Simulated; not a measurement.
Task: Mo (bcc (W type), Im-3m) is relaxed with r²SCAN (plane waves, PAW). What lattice parameters of the conventional cell result?

Result: a = 3.151 Å.

Measured, for comparison: a (Å) 3.141 [static lattice; 0 K; as given in Daniel Mejia-Rodriguez, S. B. Trickey, Physical review. B. (2018), arXiv:1807.09216] against 3.151. The calculation is for a static lattice.

Symmetry was held in the r²SCAN relaxation. No spin polarisation was allowed.

Potentials: the earlier of the program's two PAW sets. The files were generated under PBE; for other functionals the program regenerates the frozen cores, and for LDA and PBEsol the local potential too.
